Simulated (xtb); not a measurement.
xtb input (GFN2-xTB):

```bash
xtb mol.xyz --gfn 2 --ohess tight --chrg -1 --uhf 0
```
mol.xyz:
```
8

C      0.83379869    -0.36163112     0.09709261
C     -0.31360159     0.57224622     0.12012880
O     -1.51975276    -0.18732483     0.12244767
H     -2.29102145     0.39836608     0.13294614
H     -0.22837949     1.26601814    -0.77422912
H      1.77692702     0.23431153     0.08011772
H      0.79171579    -0.95860779     0.99981918
H      0.85885890    -0.97694001    -0.81073854
```

Output:

```
           -------------------------------------------------
          |                Calculation Setup                |
           -------------------------------------------------

           -------------------------------------------------
          |                 G F N 2 - x T B                 |
           -------------------------------------------------

        Reference                      10.1021/acs.jctc.8b01176
      * Hamiltonian:
        H0-scaling (s, p, d)           1.850000    2.230000    2.230000
        zeta-weighting                 0.500000
      * Dispersion:
        s8                             2.700000
        a1                             0.520000
        a2                             5.000000
        s9                             5.000000
      * Repulsion:
        kExp                           1.500000    1.000000
        rExp                           1.000000
      * Coulomb:
        alpha                          2.000000
        third order                    shell-resolved
        anisotropic                    true
        a3                             3.000000
        a5                             4.000000
        cn-shift                       1.200000
        cn-exp                         4.000000
        max-rad                        5.000000

          ...................................................
          :                      SETUP                      :
          :.................................................:
          :  # basis functions                  17          :
          :  # atomic orbitals                  17          :
          :  # shells                           11          :
          :  # electrons                        20          :
          :  max. iterations                   250          :
          :  Hamiltonian                  GFN2-xTB          :
          :  restarted?                      false          :
          :  GBSA solvation                  false          :
          :  PC potential                    false          :
          :  electronic temp.          300.0000000     K    :
          :  accuracy                    1.0000000          :
          :  -> integral cutoff          0.2500000E+02      :
          :  -> integral neglect         0.1000000E-07      :
          :  -> SCF convergence          0.1000000E-05 Eh   :
          :  -> wf. convergence          0.1000000E-03 e    :
          :  Broyden damping             0.4000000          :
          :  net charge                         -1          :
          :  unpaired electrons                  0          :
          ...................................................

 iter      E             dE          RMSdq      gap      omega  full diag
   1    -11.0121108 -0.110121E+02  0.498E+00    8.71       0.0  T
   2    -11.0524799 -0.403691E-01  0.280E+00    8.21       1.0  T
   3    -11.0531934 -0.713462E-03  0.124E+00    8.25       1.0  T
   4    -11.0533869 -0.193578E-03  0.154E-01    8.17       1.0  T
   5    -11.0533934 -0.647583E-05  0.612E-02    8.18       1.0  T
   6    -11.0533945 -0.112154E-05  0.110E-02    8.19       3.2  T
[...]

      molecular mass/u    :       45.0605805
   center of mass at/Å    :       -0.4370735       0.1704591      -0.0584317
  moments of inertia/u·Å² :        0.1410736E+02   0.5510006E+02   0.6282868E+02
rotational constants/cm⁻¹ :        0.1194953E+01   0.3059458E+00   0.2683111E+00

 * 4 selected distances

     #   Z          #   Z                                           value/Å
     3   8 O        4   1 H                                       0.9620628 (min)
     1   6 C        6   1 H                                       1.0983747
     1   6 C        7   1 H                                       1.1016025
     1   6 C        8   1 H                                       1.1139760 (max)

 * 2 distinct bonds (by element types)

   Z      Z             #   av. dist./Å        max./Å        min./Å
   1 H    6 C           3     1.1046511     1.1139760     1.0983747
   1 H    8 O           1     0.9620628     0.9620628     0.9620628

           -------------------------------------------------
          |               Frequency Printout                |
           -------------------------------------------------
 projected vibrational frequencies (cm⁻¹)
eigval :       -0.00    -0.00    -0.00    -0.00     0.00     0.00
eigval :      213.02   235.19   389.11   787.60   867.71   906.13
eigval :     1011.85  1056.12  1240.41  1319.97  1379.06  1522.39
Molecule has no symmetry elements
It seems to be the C1 point group
eigval :     1542.96  2490.44  2633.64  2843.21  2892.16  3569.99
 reduced masses (amu)
   1:  7.82   2: 13.63   3: 10.39   4: 11.92   5: 12.38   6:  9.63   7:  1.70   8:  2.75
   9: 10.40  10: 10.37  11:  5.89  12:  7.03  13:  4.41  14:  5.24  15:  4.41  16:  2.55
  17:  2.78  18:  1.64  19:  1.65  20:  1.74  21:  1.71  22:  1.72  23:  1.54  24:  1.89
 IR intensities (km·mol⁻¹)
   1:  2.53   2:  7.80   3: 22.17   4: 16.67   5: 27.00   6:  9.37   7: 53.32   8: 50.07
   9:  2.85  10: 55.89  11: 31.83  12: 42.47  13: 18.16  14:  5.11  15: 15.20  16: 84.59
  17: 50.90  18: 13.33  19: 16.62  20:546.10  21:398.18  22:224.17  23:184.64  24: 32.03
 Raman intensities (Ä⁴*amu⁻¹)
   1:  0.00   2:  0.00   3:  0.00   4:  0.00   5:  0.00   6:  0.00   7:  0.00   8:  0.00
   9:  0.00  10:  0.00  11:  0.00  12:  0.00  13:  0.00  14:  0.00  15:  0.00  16:  0.00
  17:  0.00  18:  0.00  19:  0.00  20:  0.00  21:  0.00  22:  0.00  23:  0.00  24:  0.00
 output can be read by thermo (or use thermo option).
 writing <g98.out> molden fake output.
 recommended (thermochemical) frequency scaling factor: 1.0
           -------------------------------------------------
          |             Thermodynamic Functions             |
           -------------------------------------------------

c1  symmetry found (for desy threshold:  0.10E+00) used in thermo

          ...................................................
          :                      SETUP                      :
          :.................................................:
          :  # frequencies                          18      :
          :  # imaginary freq.                       0      :
          :  linear?                             false      :
          :  only rotor calc.                    false      :
          :  symmetry                               c1      :
          :  rotational number                       1      :
          :  scaling factor                  1.0000000      :
          :  rotor cutoff                   50.0000000 cm⁻¹ :
          :  imag. cutoff                  -20.0000000 cm⁻¹ :
          :.................................................:

    mode    ω/cm⁻¹     T·S(HO)/kcal·mol⁻¹    T·S(FR)/kcal·mol⁻¹   T·S(vib)
   ------------------------------------------------------------------------
       1    213.02    -0.60156 ( 99.70%)    -0.62666 (  0.30%)    -0.60163
       2    235.19    -0.54829 ( 99.80%)    -0.59737 (  0.20%)    -0.54839
   ------------------------------------------------------------------------

   temp. (K)  partition function   enthalpy   heat capacity  entropy
                                   cal/mol     cal/K/mol   cal/K/mol   J/K/mol
 298.15  VIB   2.91                 1048.162      8.060      5.638
         ROT  0.169E+05              888.752      2.981     22.325
         INT  0.491E+05             1936.914     11.040     27.963
         TR   0.293E+27             1481.254      4.968     37.325
         TOT                        3418.1684    16.0086    65.2877   273.1637

       T/K    H(0)-H(T)+PV         H(T)/Eh          T*S/Eh         G(T)/Eh
   ------------------------------------------------------------------------
    298.15    0.544720E-02    0.667320E-01    0.310203E-01    0.357117E-01
   ------------------------------------------------------------------------

         :::::::::::::::::::::::::::::::::::::::::::::::::::::
         ::                  THERMODYNAMIC                  ::
         :::::::::::::::::::::::::::::::::::::::::::::::::::::
         :: total free energy         -10.935282318434 Eh   ::
         ::.................................................::
         :: total energy              -10.970994061414 Eh   ::
         :: zero point energy           0.061284839279 Eh   ::
         :: G(RRHO) w/o ZPVE           -0.025573096299 Eh   ::
         :: G(RRHO) contrib.            0.035711742980 Eh   ::
         :::::::::::::::::::::::::::::::::::::::::::::::::::::

optimized geometry written to: xtbopt.xyz

           -------------------------------------------------
Note: The following floating-point exceptions are signalling: IEEE_UNDERFLOW_FLAG IEEE_DENORMAL
normal termination of xtb
          | TOTAL ENERGY              -10.970994061414 Eh   |
          | TOTAL ENTHALPY            -10.904262024119 Eh   |
          | TOTAL FREE ENERGY         -10.935282318434 Eh   |
          | GRADIENT NORM               0.000060472313 Eh/α |
          | HOMO-LUMO GAP               7.841226247150 eV   |
           -------------------------------------------------

------------------------------------------------------------------------
------------------------------------------------------------------------
 total:
 SCF:
 ANC optimizer:
 analytical hessian:
```

It need not be the lowest isomer of its formula. Whether it binds its extra electron was not tested at this geometry.
